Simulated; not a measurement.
**CHSi (doublet): correlated methods under varied settings at distance Si1–C2 = 1.536 Å**

What do other methods and options give for CHSi (doublet) at this geometry, and how long do they take?

The runs use an electronic-structure code, Gaussian basis; the settings change from run to run.

26 further runs of the same task are left out: 6 for a known fault of the program, 3 for a mislabelled method, 12 that didn't finish, 5 set aside as unsound or not needed.

### Step 1. The geometry

The geometry derives from a PBE0/def2-TZVP stationary point (not a proven minimum). One bond is set to the value named and the two fragments are kept rigid.

3 atoms, charge 0, spin multiplicity 2.

Atoms are counted from 1 here; the program's logs count them from 0.

Bond lengths: Si1–C2 1.536 Å, C2–H3 1.079 Å. Angles: Si1–C2–H3 180.0°.

### Step 2. CCSD(T) on ROHF/def2-SVPD

in.yaml reads:

```yaml
crystal:
  periodic: [false, false, false]
  atoms:
    - {symbol: Si, position_ang: [0.000000, 0.000000, 1.383808]}
    - {symbol: C, position_ang: [0.000000, 0.000000, -0.152192]}
    - {symbol: H, position_ang: [0.000000, 0.000000, -1.231615]}
basis:
  gaussian: {orbitals: def2-SVPD}
magnetization: {spin_polarized: false, initial_magnetization: 1}
correlation: {method: ccsd_t, electrons: valence}
accuracy: high
scf: {lower_state_search: off}
```

On the command line:

```sh
$ dft run in.yaml --threads 1 --pin off --events-out ev --progress --plain --max-ram 2393MiB
```

The program printed, cut to the lines that bear on the results:

```text
Functional definition: HF
  name "HF"
  cite "Fock, Z. Phys. 61, 126 (1930) doi:10.1007/BF01340294"
  parent pbe
[...]
884 factors; integrals over basis functions are off by at most 3.7e-9 eV
[...]
mean field -8901.09055637 eV, -327.1090445708 hartree, gradient 8.9e-8 eV, S^2 0.750000; 0 other end points of the search recorded, 0 dependent functions left out
6 core orbitals not correlated: weight in the atoms' cores, before any rotation towards them, 1.000 or more for the frozen orbitals, at most 0.000 for the correlated occupied ones
reference -8901.09055637 eV, -327.1090445708 hartree; 5, 4 occupied and 41, 42 virtual orbitals, 884 factors
second order -5.09359942 eV of doubles, -0.04747429 eV of singles
cycle   1  -5.64357887 eV  change   -5.0e-1 eV  update   7.1e-2
[...]
cycle  25  -5.91218141 eV  change   1.9e-10 eV  update  5.6e-10
perturbative correction -0.24438523 eV, -0.0089809915 hartree
Total energy: -8907.24712301 eV, -327.3352942217 hartree
Checks for a lower state left out: stability, starts, cluster_reference, orbital_swaps, neighbouring_geometries, increment
```

Run time: 3.5 s. Hardware: 1 thread of Arm Neoverse N1, shared host.

From the report: correlation -6.1566 eV; T1 0.020; largest double amplitude 0.08.

### Step 3. CCSDT(Q) on UHF/cc-pVDZ

in.yaml reads:

```yaml
crystal:
  periodic: [false, false, false]
  atoms:
    - {symbol: Si, position_ang: [0.000000, 0.000000, 1.383808]}
    - {symbol: C, position_ang: [0.000000, 0.000000, -0.152192]}
    - {symbol: H, position_ang: [0.000000, 0.000000, -1.231615]}
basis:
  gaussian: {orbitals: cc-pVDZ}
magnetization: {spin_polarized: true, initial_magnetization: 1}
correlation: {method: ccsdt_q, electrons: outside_noble_gas}
scf: {lower_state_search: light}
```

Launched as before.

The program printed, cut to the lines that bear on the results:

```text
Functional definition: HF
  name "HF"
  cite "Fock, Z. Phys. 61, 126 (1930) doi:10.1007/BF01340294"
  parent pbe
[...]
666 factors; integrals over basis functions are off by at most 1.6e-7 eV
[...]
mean field -8904.52660640 eV, -327.2353170801 hartree, gradient 2.7e-6 eV, S^2 0.788048; 10 other end points of the search recorded, 0 dependent functions left out
determinant -8904.52660640 eV, -327.2353170801 hartree, with singles and doubles -8910.15750479 eV, -327.4422487792 hartree
determinant -8903.39380541 eV, -327.1936874118 hartree, with singles and doubles -8909.05878945 eV, -327.4018717352 hartree
6 core orbitals not correlated: weight in the atoms' cores, before any rotation towards them, 1.000 or more for the frozen orbitals, at most 0.000 for the correlated occupied ones
reference -8904.52660640 eV, -327.2353170801 hartree; 5, 4 occupied and 26, 27 virtual orbitals, 666 factors
second order -4.81367185 eV of doubles, -0.00000000 eV of singles
cycle   1  -5.33906599 eV  change   -5.3e-1 eV  update   8.4e-2
[...]
cycle  18  -5.87235394 eV  change   -2.7e-7 eV  update   4.7e-7
perturbative correction -0.01786725 eV, -0.0006566095 hartree
Total energy: -8910.41682759 eV, -327.4517787164 hartree
```

Wall time 17 s (1 thread of Arm Neoverse N1, shared host).

From the report: ⟨S²⟩ of the determinant 0.788 (pure doublet: 0.75); correlation -5.8902 eV; T1 0.025; largest double amplitude 0.11.

### Step 4. CASCI(3,2)/cc-pVDZ

in.yaml reads:

```yaml
crystal:
  periodic: [false, false, false]
  atoms:
    - {symbol: Si, position_ang: [0.000000, 0.000000, 1.383808]}
    - {symbol: C, position_ang: [0.000000, 0.000000, -0.152192]}
    - {symbol: H, position_ang: [0.000000, 0.000000, -1.231615]}
basis:
  gaussian: {orbitals: cc-pVDZ, point_charges: [{charge: 0.50, position_ang: [4.969, 0.211, -0.154]}]}
magnetization: {spin_polarized: false, initial_magnetization: 1}
correlation: {active_space: {window: {electrons: 3, orbitals: 2}, fixed_orbitals: true}}
```

Launched as before.

The program printed:

```text
Functional definition: HF
  name "HF"
  cite "Fock, Z. Phys. 61, 126 (1930) doi:10.1007/BF01340294"
  parent pbe
  exchange = exact_x
  correlation = 0
362 factors; integrals over basis functions are off by at most 1.1e-3 eV
mean field evaluation 1: about -8898.9751 eV, gradient 3.1e1 eV
mean field evaluation 2: about -8898.9790 eV, gradient 3.1e1 eV
mean field evaluation 4: about -8903.5838 eV, gradient 6.2e0 eV
mean field evaluation 8: about -8904.4204 eV, gradient 3.3e-1 eV
mean field evaluation 16: about -8904.4251 eV, gradient 4.3e-3 eV
mean field evaluation 32: about -8904.4779 eV, gradient 1.3e-2 eV
mean field evaluation 64: about -8904.4778 eV, gradient 3.9e-2 eV
mean field evaluation 96: about -8904.3898 eV, gradient 8.0e-1 eV
mean field -8904.47792424 eV, -327.2335280438 hartree, gradient 2.8e-6 eV, S^2 0.750000; 7 other end points of the search recorded, 0 dependent functions left out
reference -8904.47792424 eV, -327.2335280438 hartree; 11, 10 occupied and 26, 27 virtual orbitals, 362 factors
state -8904.47792424 eV, -327.2335280438 hartree
Total energy: -8904.47792424 eV, -327.2335280438 hartree
```

Wall time 0.96 s (1 thread of Arm Neoverse N1, shared host).

From the report: 2 determinants; active occupations 2.00, 1.00. With so small a space the active step adds no correlation: the energy is the mean field's.

### Step 5. CCSDT(Q) on UHF/cc-pVDZ

in.yaml reads:

```yaml
crystal:
  periodic: [false, false, false]
  atoms:
    - {symbol: Si, position_ang: [0.000000, 0.000000, 1.383808]}
    - {symbol: C, position_ang: [0.000000, 0.000000, -0.152192]}
    - {symbol: H, position_ang: [0.000000, 0.000000, -1.231615]}
basis:
  gaussian: {orbitals: cc-pVDZ}
magnetization: {spin_polarized: true, initial_magnetization: 1}
correlation: {method: ccsdt_q, electrons: outside_noble_gas}
scf: {lower_state_search: full}
```

The command is unchanged.

The program printed, cut to the lines that bear on the results:

```text
Functional definition: HF
  name "HF"
  cite "Fock, Z. Phys. 61, 126 (1930) doi:10.1007/BF01340294"
  parent pbe
[...]
666 factors; integrals over basis functions are off by at most 1.6e-7 eV
[...]
mean field -8904.52660640 eV, -327.2353170801 hartree, gradient 2.7e-6 eV, S^2 0.788048; 16 other end points of the search recorded, 0 dependent functions left out
determinant -8904.52660640 eV, -327.2353170801 hartree, with singles and doubles -8910.15750479 eV, -327.4422487792 hartree
determinant -8903.39380541 eV, -327.1936874118 hartree, with singles and doubles -8909.05878945 eV, -327.4018717352 hartree
6 core orbitals not correlated: weight in the atoms' cores, before any rotation towards them, 1.000 or more for the frozen orbitals, at most 0.000 for the correlated occupied ones
reference -8904.52660640 eV, -327.2353170801 hartree; 5, 4 occupied and 26, 27 virtual orbitals, 666 factors
second order -4.81367185 eV of doubles, -0.00000000 eV of singles
cycle   1  -5.33906599 eV  change   -5.3e-1 eV  update   8.4e-2
[...]
cycle  18  -5.87235394 eV  change   -2.7e-7 eV  update   4.7e-7
perturbative correction -0.01786725 eV, -0.0006566095 hartree
Total energy: -8910.41682759 eV, -327.4517787164 hartree
```

Wall time 18 s (1 thread of Arm Neoverse N1, shared host).

From the report: ⟨S²⟩ of the determinant 0.788 (pure doublet: 0.75); correlation -5.8902 eV; T1 0.025; largest double amplitude 0.11.

### Step 6. MRCISD+Q(relaxed)(3,2)/def2-SVP

in.yaml reads:

```yaml
crystal:
  periodic: [false, false, false]
  atoms:
    - {symbol: Si, position_ang: [0.000000, 0.000000, 1.383808]}
    - {symbol: C, position_ang: [0.000000, 0.000000, -0.152192]}
    - {symbol: H, position_ang: [0.000000, 0.000000, -1.231615]}
basis:
  gaussian: {orbitals: def2-SVP}
magnetization: {spin_polarized: false, initial_magnetization: 1}
correlation: {method: fic_mrcisd_q_relaxed, electrons: outside_noble_gas, active_space: {window: {electrons: 3, orbitals: 2}}}
```

Launched as before.

The program printed, cut to the lines that bear on the results:

```text
Functional definition: HF
  name "HF"
  cite "Fock, Z. Phys. 61, 126 (1930) doi:10.1007/BF01340294"
  parent pbe
[...]
365 factors; integrals over basis functions are off by at most 8.5e-4 eV
[...]
mean field -8901.03104784 eV, -327.1068576727 hartree, gradient 1.2e-6 eV, S^2 0.750000; 4 other end points of the search recorded, 0 dependent functions left out
reference -8901.03104784 eV, -327.1068576727 hartree; 11, 10 occupied and 26, 27 virtual orbitals, 365 factors
state -8901.03104784 eV, -327.1068576727 hartree
contracted CI cycle   1: correlation 0.00000000 eV, 0.0000000000 hartree, residual 1.88e1 eV
contracted CI cycle   2: correlation -5.07945334 eV, -0.1866664674 hartree, residual 2.74e0 eV
contracted CI cycle   3: correlation -5.24381008 eV, -0.1927064661 hartree, residual 8.05e-1 eV
contracted CI cycle   4: correlation -5.25872945 eV, -0.1932547426 hartree, residual 2.61e-1 eV
contracted CI cycle   5: correlation -5.26027327 eV, -0.1933114772 hartree, residual 8.79e-2 eV
contracted CI cycle   6: correlation -5.26043319 eV, -0.1933173542 hartree, residual 2.94e-2 eV
contracted CI cycle   7: correlation -5.26045143 eV, -0.1933180244 hartree, residual 9.57e-3 eV
contracted CI cycle   8: correlation -5.26045329 eV, -0.1933180927 hartree, residual 3.11e-3 eV
contracted CI cycle   9: correlation -5.26045349 eV, -0.1933181000 hartree, residual 1.03e-3 eV
state -8901.03104784 eV, -327.1068576727 hartree; corrected -8906.85981807 eV, -327.3210610277 hartree
WARN: 1 active orbitals are nearly empty or full. The corrections depend on them more than the energy does, and are more stable in an active space without them
Total energy: -8906.85981807 eV, -327.3210610277 hartree
```

Wall time 1.5 s (1 thread of Arm Neoverse N1, shared host).

From the report: 1 determinant; active occupations 2.00, 1.00. The report marks this result as in doubt.

### Step 7. HF/aug-cc-pVDZ

in.yaml reads:

```yaml
crystal:
  periodic: [false, false, false]
  atoms:
    - {symbol: Si, position_ang: [0.000000, 0.000000, 1.383808]}
    - {symbol: C, position_ang: [0.000000, 0.000000, -0.152192]}
    - {symbol: H, position_ang: [0.000000, 0.000000, -1.231615]}
basis:
  gaussian: {orbitals: aug-cc-pVDZ}
magnetization: {spin_polarized: false, initial_magnetization: 1}
hamiltonian: {xc: hf}
accuracy: high
output: {orbitals: {seedname: orbitals}}
```

The command is unchanged.

The program printed:

```text
Functional definition: HF
  name "HF"
  cite "Fock, Z. Phys. 61, 126 (1930) doi:10.1007/BF01340294"
  parent pbe
  exchange = exact_x
  correlation = 0
1015 factors; integrals over basis functions are off by at most 3.3e-9 eV
mean field evaluation 1: about -8897.7751 eV, gradient 3.7e1 eV
mean field evaluation 2: about -8897.8044 eV, gradient 3.7e1 eV
mean field evaluation 4: about -8904.0809 eV, gradient 9.4e0 eV
mean field evaluation 8: about -8904.5074 eV, gradient 2.3e-1 eV
mean field evaluation 16: about -8904.5079 eV, gradient 2.1e-8 eV
mean field evaluation 32: about -8902.8016 eV, gradient 1.3e0 eV
mean field -8904.50794772 eV, -327.2346313865 hartree, gradient 2.1e-8 eV, S^2 0.750000; 2 other end points of the search recorded, 0 dependent functions left out
reference -8904.50794772 eV, -327.2346313865 hartree; 11, 10 occupied and 48, 49 virtual orbitals, 1015 factors
Total energy: -8904.50794772 eV, -327.2346313865 hartree
```

Run time: 1.9 s. Hardware: 1 thread of Arm Neoverse N1, shared host.

### Step 8. CCSD(T) on ROHF/6-31++G**

Edit in.yaml of step 7 so:

```diff
@@ -7,6 +7,4 @@
 basis:
-  gaussian: {orbitals: aug-cc-pVDZ}
+  gaussian: {orbitals: "6-31++G**"}
 magnetization: {spin_polarized: false, initial_magnetization: 1}
-hamiltonian: {xc: hf}
-accuracy: high
-output: {orbitals: {seedname: orbitals}}
+correlation: {method: ccsd_t, electrons: outside_noble_gas}
```

Same command.

The program printed, cut to the lines that bear on the results:

```text
Functional definition: HF
  name "HF"
  cite "Fock, Z. Phys. 61, 126 (1930) doi:10.1007/BF01340294"
  parent pbe
[...]
417 factors; integrals over basis functions are off by at most 7.6e-4 eV
[...]
mean field -8904.09229168 eV, -327.2193563086 hartree, gradient 1.5e-6 eV, S^2 0.750000; 4 other end points of the search recorded, 0 dependent functions left out
[...]
determinant -8904.09229168 eV, -327.2193563086 hartree, with singles and doubles -8909.74534222 eV, -327.4271020842 hartree
determinant -8902.34342445 eV, -327.1550866235 hartree, with singles and doubles -8908.66523736 eV, -327.3874089628 hartree
6 core orbitals not correlated: weight in the atoms' cores, before any rotation towards them, 1.000 or more for the frozen orbitals, at most 0.000 for the correlated occupied ones
reference -8904.09229168 eV, -327.2193563086 hartree; 5, 4 occupied and 37, 38 virtual orbitals, 417 factors
second order -4.87204155 eV of doubles, -0.04118503 eV of singles
cycle   1  -5.64067563 eV  change   -9.0e-2 eV  update   1.2e-2
[...]
cycle   9  -5.64713339 eV  change    2.2e-6 eV  update   7.4e-6
perturbative correction -0.21722327 eV, -0.0079828078 hartree
Total energy: -8909.95664834 eV, -327.4348674408 hartree
```

It took 4.8 s on 1 thread of Arm Neoverse N1, shared host.

From the report: correlation -5.8644 eV; T1 0.020; largest double amplitude 0.05.

### Step 9. CCSDT on UHF/6-31++G**

Edit in.yaml of step 8 so:

```diff
@@ -8,3 +8,3 @@
   gaussian: {orbitals: "6-31++G**"}
-magnetization: {spin_polarized: false, initial_magnetization: 1}
-correlation: {method: ccsd_t, electrons: outside_noble_gas}
+magnetization: {spin_polarized: true, initial_magnetization: 1}
+correlation: {method: ccsdt, electrons: outside_noble_gas}
```

Same command.

The program printed, cut to the lines that bear on the results:

```text
Functional definition: HF
  name "HF"
  cite "Fock, Z. Phys. 61, 126 (1930) doi:10.1007/BF01340294"
  parent pbe
[...]
730 factors; integrals over basis functions are off by at most 1.2e-7 eV
[...]
mean field -8904.17110580 eV, -327.2222526743 hartree, gradient 3.6e-6 eV, S^2 0.787490; 10 other end points of the search recorded, 0 dependent functions left out
determinant -8904.17110580 eV, -327.2222526743 hartree, with singles and doubles -8909.74761727 eV, -327.4271856907 hartree
determinant -8903.04813290 eV, -327.1809841814 hartree, with singles and doubles -8908.61373451 eV, -327.3855162681 hartree
6 core orbitals not correlated: weight in the atoms' cores, before any rotation towards them, 1.000 or more for the frozen orbitals, at most 0.000 for the correlated occupied ones
reference -8904.17110580 eV, -327.2222526743 hartree; 5, 4 occupied and 37, 38 virtual orbitals, 730 factors
second order -4.80359465 eV of doubles, -0.00000000 eV of singles
cycle   1  -5.28195470 eV  change   -4.8e-1 eV  update   8.3e-2
[...]
cycle  18  -5.81525092 eV  change    7.3e-7 eV  update   7.4e-7
Total energy: -8909.98635672 eV, -327.4359592038 hartree
```

Wall time 27 s (1 thread of Arm Neoverse N1, shared host).

From the report: ⟨S²⟩ of the determinant 0.787 (pure doublet: 0.75); correlation -5.8153 eV; T1 0.026; largest double amplitude 0.05.

### Step 10. CCSDT on ROHF/cc-pVDZ

in.yaml reads:

```yaml
crystal:
  periodic: [false, false, false]
  atoms:
    - {symbol: Si, position_ang: [0.000000, 0.000000, 1.383808]}
    - {symbol: C, position_ang: [0.000000, 0.000000, -0.152192]}
    - {symbol: H, position_ang: [0.000000, 0.000000, -1.231615]}
basis:
  gaussian: {orbitals: cc-pVDZ}
magnetization: {spin_polarized: false, initial_magnetization: 1}
correlation: {method: ccsdt, electrons: outside_noble_gas, diis_vectors: 1}
```

Launched as before.

The program printed, cut to the lines that bear on the results:

```text
Functional definition: HF
  name "HF"
  cite "Fock, Z. Phys. 61, 126 (1930) doi:10.1007/BF01340294"
  parent pbe
[...]
666 factors; integrals over basis functions are off by at most 1.6e-7 eV
[...]
mean field -8904.44067503 eV, -327.2321591607 hartree, gradient 1.5e-6 eV, S^2 0.750000; 4 other end points of the search recorded, 0 dependent functions left out
[...]
determinant -8904.44067503 eV, -327.2321591607 hartree, with singles and doubles -8910.15493898 eV, -327.4421544876 hartree
determinant -8902.68145806 eV, -327.1675091295 hartree, with singles and doubles -8909.08174673 eV, -327.4027153997 hartree
6 core orbitals not correlated: weight in the atoms' cores, before any rotation towards them, 1.000 or more for the frozen orbitals, at most 0.000 for the correlated occupied ones
reference -8904.44067503 eV, -327.2321591607 hartree; 5, 4 occupied and 26, 27 virtual orbitals, 666 factors
second order -4.88595274 eV of doubles, -0.04620014 eV of singles
cycle   1  -5.44693181 eV  change   -5.1e-1 eV  update   8.3e-2
[...]
cycle  39  -5.95767102 eV  change    2.7e-8 eV  update   7.2e-7
Total energy: -8910.39834605 eV, -327.4510995325 hartree
```

Run time: 13 s. Hardware: 1 thread of Arm Neoverse N1, shared host.

From the report: correlation -5.9577 eV; T1 0.021; largest double amplitude 0.11.

### Step 11. The runs in one table

Where basis and cores are those of an earlier UCCSDT(Q)/cc-pVDZ run (-8910.4168 eV), and the state is the same kind, the miss against it is given. † marks a result that the program doubts.

| level | correlated | functions | energy (eV) | from UCCSDT(Q) (meV) | time |
| --- | --- | --- | --- | --- | --- |
| CCSD(T) on ROHF/def2-SVPD | valence | 52 | -8907.2471 |  | 3.5 s |
| CCSDT(Q) on UHF/cc-pVDZ | outside noble gas | 37 | -8910.4168 | 0.0 | 17 s |
| CASCI(3,2)/cc-pVDZ (beside a point charge) |  | 37 | -8904.4779 |  | 0.96 s |
| CCSDT(Q) on UHF/cc-pVDZ | outside noble gas | 37 | -8910.4168 | 0.0 | 18 s |
| MRCISD+Q(relaxed)(3,2)/def2-SVP † | outside noble gas | 37 | -8906.8598 |  | 1.5 s |
| HF/aug-cc-pVDZ |  | 59 | -8904.5079 |  | 1.9 s |
| CCSD(T) on ROHF/6-31++G** | outside noble gas | 48 | -8909.9566 |  | 4.8 s |
| CCSDT on UHF/6-31++G** | outside noble gas | 48 | -8909.9864 |  | 27 s |
| CCSDT on ROHF/cc-pVDZ | outside noble gas | 37 | -8910.3983 | 18.5 | 13 s |

### Step 12. Outcome

```
quantity                                               value
    runs                                                   9
quickest  CASCI(3,2)/cc-pVDZ (beside a point charge), 0.96 s
 slowest                        CCSDT on UHF/6-31++G**, 27 s
```

Total energies in different bases, with other cores or another treatment of relativity can't be set against each other. CCSDT on UHF/6-31++G** took 28 times as long as CASCI(3,2)/cc-pVDZ (beside a point charge); the jobs differ in more than the method. Among the correlated runs with a miss given, it spans +0 to +18 meV.
